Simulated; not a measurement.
# B2H (quartet): wB97M-V, HSE06 over a scan of the distance B1–H3, 6-31G

How well do these functionals follow the top wave-function level for B2H (quartet) over a scan of the distance B1–H3?

The runs use an electronic-structure code, Gaussian basis; 6-31G, all electrons in the functionals.

The runs, in order: wB97M-V, HSE06, at 0.957 Å; 1.060 Å; 1.178 Å; 1.276 Å; 1.416 Å; 1.588 Å; 1.907 Å; 2.190 Å; 2.629 Å; 3.233 Å; 3.995 Å.

24 further runs of the same task are left out: 2 for a known fault of the program, 17 that didn't finish, 5 set aside as unsound or not needed.

## 1. The system

The geometry derives from a PBE0/def2-TZVP stationary point (not a proven minimum). One bond is set to the value named and the two fragments are kept rigid.

3 atoms, charge 0, spin multiplicity 4.

Atoms are counted from 1 here; the program's logs count them from 0.

Bond lengths: B1–B2 1.520 Å, B1–H3 1.178 Å. Angles: B2–B1–H3 180.0°.

Geometry (Å):

```xyz
3
B2H
B     0.0000    0.0000    0.1141
B     0.0000    0.0000   -1.4064
H     0.0000    0.0000    1.2923
```

No dispersion term is added; wB97M-V holds VV10 nonlocal correlation. HSE06 is the plane-wave form.

The geometry shown and the zero of energy belong to the point 1.178 Å. The yardstick, FCI, and other wave-function levels (R restricted, U unrestricted, valence and pair active spaces) come from earlier runs.

## 2. wB97M-V, 0.957 Å

Input file in.yaml:

```yaml
crystal:
  periodic: [false, false, false]
  atoms:
    - {symbol: B, position_ang: [0.000000, 0.000000, 0.187809]}
    - {symbol: B, position_ang: [0.000000, 0.000000, -1.332618]}
    - {symbol: H, position_ang: [0.000000, 0.000000, 1.144809]}
basis:
  gaussian: {orbitals: 6-31G}
magnetization: {spin_polarized: true, initial_magnetization: 3}
hamiltonian: {xc: {name: wB97M-V}}
output: {orbitals: {seedname: orbitals}}
```

The run is started by

```
> dft run in.yaml --threads 1 --pin off --events-out ev --progress --plain --max-ram 2393MiB
```

Standard output, cut to the lines that bear on the results:

```text
Functional definition: wB97M-V
  name "wB97M-V"
  cite "Mardirossian & Head-Gordon, J. Chem. Phys. 144, 214110 (2016) doi:10.1063/1.4952647"
  cite "Becke, J. Chem. Phys. 107, 8554 (1997) doi:10.1063/1.475007"
  cite "Vydrov & Van Voorhis, J. Chem. Phys. 133, 244103 (2010) doi:10.1063/1.3521275"
  # Of w^i u^j: cxij and so on, Table III.
[...]
  gx(w, u) = 1 - cx + cx01*u + cx10*w
  gss(w, u) = css00 + css04*u^4 + css10*w + css20*w^2 + css43*w^4*u^3
  gos(w, u) = cos00 + cos10*w + (cos20 + cos21*u)*w^2 + (cos60 + cos61*u)*w^6
[...]
      + integral(e_c_pw_mod_opposite_spin*gos(b97_w_opposite, b97_u_opposite)) + vv10(b, c)
284 factors; integrals over basis functions are off by at most 1.3e-4 eV
91 factors; integrals over basis functions are off by at most 8.3e-6 eV
[...]
mean field -1360.94538600 eV, -50.0138204536 hartree, gradient 1.2e-5 eV, S^2 3.750720; 0 other end points of the search recorded, 0 dependent functions left out
reference -1360.94541011 eV, -50.0138213396 hartree; 7, 4 occupied and 13, 16 virtual orbitals, 284 factors
Total energy: -1360.94541011 eV, -50.0138213396 hartree
```

Wall time 1.7 s (1 thread of Intel Xeon at 2.50GHz, shared host).

From the report: ⟨S²⟩ of the determinant 3.751 (pure quartet: 3.75).

## 3. wB97M-V, 1.060 Å

Input file in.yaml:

```yaml
crystal:
  periodic: [false, false, false]
  atoms:
    - {symbol: B, position_ang: [0.000000, 0.000000, 0.153476]}
    - {symbol: B, position_ang: [0.000000, 0.000000, -1.366951]}
    - {symbol: H, position_ang: [0.000000, 0.000000, 1.213476]}
basis:
  gaussian: {orbitals: 6-31G}
magnetization: {spin_polarized: true, initial_magnetization: 3}
hamiltonian: {xc: {name: wB97M-V}}
output: {forces: true, orbitals: {seedname: orbitals}}
```

Launched as before.

Standard output:

```text
Functional definition: wB97M-V
  name "wB97M-V"
  cite "Mardirossian & Head-Gordon, J. Chem. Phys. 144, 214110 (2016) doi:10.1063/1.4952647"
  cite "Becke, J. Chem. Phys. 107, 8554 (1997) doi:10.1063/1.475007"
  cite "Vydrov & Van Voorhis, J. Chem. Phys. 133, 244103 (2010) doi:10.1063/1.3521275"
  # Of w^i u^j: cxij and so on, Table III.
  parameter omega = 0.3/bohr
  parameter cx = 0.15
  parameter cx01 = 1.007
  parameter cx10 = 0.259
  parameter css00 = 0.443
  parameter css04 = -1.437
  parameter css10 = -4.535
  parameter css20 = -3.390
  parameter css43 = 4.278
  parameter cos00 = 1.000
  parameter cos10 = 1.358
  parameter cos20 = 2.924
  parameter cos21 = -8.812
  parameter cos60 = -1.390
  parameter cos61 = 9.142
  parameter b = 6.0
  parameter c = 0.01
  gx(w, u) = 1 - cx + cx01*u + cx10*w
  gss(w, u) = css00 + css04*u^4 + css10*w + css20*w^2 + css43*w^4*u^3
  gos(w, u) = cos00 + cos10*w + (cos20 + cos21*u)*w^2 + (cos60 + cos61*u)*w^6
  exchange = spin_sum(e_x_unif_sr(omega)*gx(b97_w, b97_u_x)) + cx*exact_x_sr(omega) + exact_x_lr(omega)
  correlation = spin_sum(e_c_pw_mod_same_spin*gss(b97_w, b97_u_same))
      + integral(e_c_pw_mod_opposite_spin*gos(b97_w_opposite, b97_u_opposite)) + vv10(b, c)
284 factors; integrals over basis functions are off by at most 1.8e-4 eV
91 factors; integrals over basis functions are off by at most 8.2e-6 eV
mean field evaluation 1: about -1361.1031 eV, gradient 6.9e0 eV
mean field evaluation 2: about -1361.5362 eV, gradient 3.7e0 eV
mean field evaluation 4: about -1361.6827 eV, gradient 3.6e-1 eV
mean field evaluation 8: about -1361.6835 eV, gradient 6.2e-3 eV
mean field -1361.68353767 eV, -50.0409470272 hartree, gradient 2.5e-5 eV, S^2 3.750841; 0 other end points of the search recorded, 0 dependent functions left out
the calculation of the forces begins
reference -1361.68356185 eV, -50.0409479157 hartree; 7, 4 occupied and 13, 16 virtual orbitals, 284 factors
Total energy: -1361.68356185 eV, -50.0409479157 hartree
Atom 0 at     0.000000     0.000000     0.153476 Å, force     0.000000    -0.000000    -4.017497 eV/Å
Atom 1 at     0.000000     0.000000    -1.366951 Å, force    -0.000000    -0.000000    -0.220468 eV/Å
Atom 2 at     0.000000     0.000000     1.213476 Å, force    -0.000000     0.000000     4.237965 eV/Å
Dipole moment:    -0.000000     0.000000     0.111548 e Å
```

It took 2.5 s on 1 thread of Intel Xeon at 2.50GHz, shared host.

From the report: ⟨S²⟩ of the determinant 3.751 (pure quartet: 3.75).

## 4. wB97M-V, 1.178 Å

Input file in.yaml:

```yaml
crystal:
  periodic: [false, false, false]
  atoms:
    - {symbol: B, position_ang: [0.000000, 0.000000, 0.114060]}
    - {symbol: B, position_ang: [0.000000, 0.000000, -1.406367]}
    - {symbol: H, position_ang: [0.000000, 0.000000, 1.292307]}
basis:
  gaussian: {orbitals: 6-31G}
magnetization: {spin_polarized: true, initial_magnetization: 3}
hamiltonian: {xc: {name: wB97M-V}}
output: {forces: true, orbitals: {seedname: orbitals}}
```

Launched as before.

Standard output:

```text
Functional definition: wB97M-V
  name "wB97M-V"
  cite "Mardirossian & Head-Gordon, J. Chem. Phys. 144, 214110 (2016) doi:10.1063/1.4952647"
  cite "Becke, J. Chem. Phys. 107, 8554 (1997) doi:10.1063/1.475007"
  cite "Vydrov & Van Voorhis, J. Chem. Phys. 133, 244103 (2010) doi:10.1063/1.3521275"
  # Of w^i u^j: cxij and so on, Table III.
  parameter omega = 0.3/bohr
  parameter cx = 0.15
  parameter cx01 = 1.007
  parameter cx10 = 0.259
  parameter css00 = 0.443
  parameter css04 = -1.437
  parameter css10 = -4.535
  parameter css20 = -3.390
  parameter css43 = 4.278
  parameter cos00 = 1.000
  parameter cos10 = 1.358
  parameter cos20 = 2.924
  parameter cos21 = -8.812
  parameter cos60 = -1.390
  parameter cos61 = 9.142
  parameter b = 6.0
  parameter c = 0.01
  gx(w, u) = 1 - cx + cx01*u + cx10*w
  gss(w, u) = css00 + css04*u^4 + css10*w + css20*w^2 + css43*w^4*u^3
  gos(w, u) = cos00 + cos10*w + (cos20 + cos21*u)*w^2 + (cos60 + cos61*u)*w^6
  exchange = spin_sum(e_x_unif_sr(omega)*gx(b97_w, b97_u_x)) + cx*exact_x_sr(omega) + exact_x_lr(omega)
  correlation = spin_sum(e_c_pw_mod_same_spin*gss(b97_w, b97_u_same))
      + integral(e_c_pw_mod_opposite_spin*gos(b97_w_opposite, b97_u_opposite)) + vv10(b, c)
284 factors; integrals over basis functions are off by at most 2.3e-4 eV
91 factors; integrals over basis functions are off by at most 7.9e-6 eV
mean field evaluation 1: about -1361.3759 eV, gradient 6.1e0 eV
mean field evaluation 2: about -1361.7819 eV, gradient 3.0e0 eV
mean field evaluation 4: about -1361.9050 eV, gradient 3.5e-1 eV
mean field evaluation 8: about -1361.9064 eV, gradient 6.9e-3 eV
mean field evaluation 16: about -1361.9064 eV, gradient 5.1e-6 eV
mean field -1361.90636134 eV, -50.0491356458 hartree, gradient 5.1e-6 eV, S^2 3.751055; 0 other end points of the search recorded, 0 dependent functions left out
the calculation of the forces begins
reference -1361.90638563 eV, -50.0491365385 hartree; 7, 4 occupied and 13, 16 virtual orbitals, 284 factors
Total energy: -1361.90638563 eV, -50.0491365385 hartree
Atom 0 at     0.000000     0.000000     0.114060 Å, force    -0.000000    -0.000000     0.316713 eV/Å
Atom 1 at     0.000000     0.000000    -1.406367 Å, force    -0.000000     0.000000    -0.262106 eV/Å
Atom 2 at     0.000000     0.000000     1.292307 Å, force    -0.000000    -0.000000    -0.054607 eV/Å
Dipole moment:     0.000000     0.000000     0.097736 e Å
```

Run time: 2.8 s. Hardware: 1 thread of Intel Xeon at 2.50GHz, shared host.

From the report: ⟨S²⟩ of the determinant 3.751 (pure quartet: 3.75).

## 5. wB97M-V, 1.276 Å

Input file in.yaml:

```yaml
crystal:
  periodic: [false, false, false]
  atoms:
    - {symbol: B, position_ang: [0.000000, 0.000000, 0.081476]}
    - {symbol: B, position_ang: [0.000000, 0.000000, -1.438951]}
    - {symbol: H, position_ang: [0.000000, 0.000000, 1.357476]}
basis:
  gaussian: {orbitals: 6-31G}
magnetization: {spin_polarized: true, initial_magnetization: 3}
hamiltonian: {xc: {name: wB97M-V}}
output: {orbitals: {seedname: orbitals}}
```

The command is unchanged.

Standard output, cut to the lines that bear on the results:

```text
Functional definition: wB97M-V
  name "wB97M-V"
  cite "Mardirossian & Head-Gordon, J. Chem. Phys. 144, 214110 (2016) doi:10.1063/1.4952647"
  cite "Becke, J. Chem. Phys. 107, 8554 (1997) doi:10.1063/1.475007"
  cite "Vydrov & Van Voorhis, J. Chem. Phys. 133, 244103 (2010) doi:10.1063/1.3521275"
  # Of w^i u^j: cxij and so on, Table III.
[...]
  gx(w, u) = 1 - cx + cx01*u + cx10*w
[...]
284 factors; integrals over basis functions are off by at most 2.5e-4 eV
91 factors; integrals over basis functions are off by at most 8.1e-6 eV
[...]
mean field -1361.79234926 eV, -50.0449457793 hartree, gradient 6.9e-5 eV, S^2 3.751329; 0 other end points of the search recorded, 0 dependent functions left out
reference -1361.79237366 eV, -50.0449466759 hartree; 7, 4 occupied and 13, 16 virtual orbitals, 284 factors
Total energy: -1361.79237366 eV, -50.0449466759 hartree
```

It took 1.6 s on 1 thread of Intel Xeon at 2.50GHz, shared host.

From the report: ⟨S²⟩ of the determinant 3.751 (pure quartet: 3.75).

From 1.178 Å: +2.6 kcal/mol.

## 6. wB97M-V, 1.416 Å

Input file in.yaml:

```yaml
crystal:
  periodic: [false, false, false]
  atoms:
    - {symbol: B, position_ang: [0.000000, 0.000000, 0.034809]}
    - {symbol: B, position_ang: [0.000000, 0.000000, -1.485618]}
    - {symbol: H, position_ang: [0.000000, 0.000000, 1.450809]}
basis:
  gaussian: {orbitals: 6-31G}
magnetization: {spin_polarized: true, initial_magnetization: 3}
hamiltonian: {xc: {name: wB97M-V}}
output: {forces: true, orbitals: {seedname: orbitals}}
```

The command is unchanged.

Standard output:

```text
Functional definition: wB97M-V
  name "wB97M-V"
  cite "Mardirossian & Head-Gordon, J. Chem. Phys. 144, 214110 (2016) doi:10.1063/1.4952647"
  cite "Becke, J. Chem. Phys. 107, 8554 (1997) doi:10.1063/1.475007"
  cite "Vydrov & Van Voorhis, J. Chem. Phys. 133, 244103 (2010) doi:10.1063/1.3521275"
  # Of w^i u^j: cxij and so on, Table III.
  parameter omega = 0.3/bohr
  parameter cx = 0.15
  parameter cx01 = 1.007
  parameter cx10 = 0.259
  parameter css00 = 0.443
  parameter css04 = -1.437
  parameter css10 = -4.535
  parameter css20 = -3.390
  parameter css43 = 4.278
  parameter cos00 = 1.000
  parameter cos10 = 1.358
  parameter cos20 = 2.924
  parameter cos21 = -8.812
  parameter cos60 = -1.390
  parameter cos61 = 9.142
  parameter b = 6.0
  parameter c = 0.01
  gx(w, u) = 1 - cx + cx01*u + cx10*w
  gss(w, u) = css00 + css04*u^4 + css10*w + css20*w^2 + css43*w^4*u^3
  gos(w, u) = cos00 + cos10*w + (cos20 + cos21*u)*w^2 + (cos60 + cos61*u)*w^6
  exchange = spin_sum(e_x_unif_sr(omega)*gx(b97_w, b97_u_x)) + cx*exact_x_sr(omega) + exact_x_lr(omega)
  correlation = spin_sum(e_c_pw_mod_same_spin*gss(b97_w, b97_u_same))
      + integral(e_c_pw_mod_opposite_spin*gos(b97_w_opposite, b97_u_opposite)) + vv10(b, c)
284 factors; integrals over basis functions are off by at most 2.5e-4 eV
91 factors; integrals over basis functions are off by at most 8.2e-6 eV
mean field evaluation 1: about -1360.8105 eV, gradient 5.3e0 eV
mean field evaluation 2: about -1361.2423 eV, gradient 2.4e0 eV
mean field evaluation 4: about -1361.3714 eV, gradient 3.9e-1 eV
mean field evaluation 8: about -1361.3739 eV, gradient 4.9e-3 eV
mean field -1361.37391148 eV, -50.0295684743 hartree, gradient 2.0e-5 eV, S^2 3.751963; 0 other end points of the search recorded, 0 dependent functions left out
the calculation of the forces begins
reference -1361.37393606 eV, -50.0295693776 hartree; 7, 4 occupied and 13, 16 virtual orbitals, 284 factors
Total energy: -1361.37393606 eV, -50.0295693776 hartree
Atom 0 at     0.000000     0.000000     0.034809 Å, force    -0.000000     0.000000     3.984489 eV/Å
Atom 1 at     0.000000     0.000000    -1.485618 Å, force     0.000000     0.000000    -0.318867 eV/Å
Atom 2 at     0.000000     0.000000     1.450809 Å, force     0.000000    -0.000000    -3.665622 eV/Å
Dipole moment:    -0.000000     0.000000     0.062141 e Å
```

It took 1.8 s on 1 thread of Intel Xeon at 2.50GHz, shared host.

From the report: ⟨S²⟩ of the determinant 3.752 (pure quartet: 3.75).

From 1.178 Å: +12.3 kcal/mol.

## 7. wB97M-V, 1.588 Å

Input file in.yaml:

```yaml
crystal:
  periodic: [false, false, false]
  atoms:
    - {symbol: B, position_ang: [0.000000, 0.000000, -0.022524]}
    - {symbol: B, position_ang: [0.000000, 0.000000, -1.542951]}
    - {symbol: H, position_ang: [0.000000, 0.000000, 1.565476]}
basis:
  gaussian: {orbitals: 6-31G}
magnetization: {spin_polarized: true, initial_magnetization: 3}
hamiltonian: {xc: {name: wB97M-V}}
output: {orbitals: {seedname: orbitals}}
```

Launched as before.

Standard output, cut to the lines that bear on the results:

```text
Functional definition: wB97M-V
  name "wB97M-V"
  cite "Mardirossian & Head-Gordon, J. Chem. Phys. 144, 214110 (2016) doi:10.1063/1.4952647"
  cite "Becke, J. Chem. Phys. 107, 8554 (1997) doi:10.1063/1.475007"
  cite "Vydrov & Van Voorhis, J. Chem. Phys. 133, 244103 (2010) doi:10.1063/1.3521275"
  # Of w^i u^j: cxij and so on, Table III.
[...]
  gx(w, u) = 1 - cx + cx01*u + cx10*w
[...]
284 factors; integrals over basis functions are off by at most 2.7e-4 eV
91 factors; integrals over basis functions are off by at most 8.3e-6 eV
[...]
mean field -1360.66945149 eV, -50.0036800473 hartree, gradient 3.1e-5 eV, S^2 3.753441; 0 other end points of the search recorded, 0 dependent functions left out
reference -1360.66947637 eV, -50.0036809619 hartree; 7, 4 occupied and 13, 16 virtual orbitals, 284 factors
Total energy: -1360.66947637 eV, -50.0036809619 hartree
```

Run time: 1.6 s. Hardware: 1 thread of Intel Xeon at 2.50GHz, shared host.

From the report: ⟨S²⟩ of the determinant 3.753 (pure quartet: 3.75).

From 1.178 Å: +28.5 kcal/mol.

(Continued in part 2 of 3.)
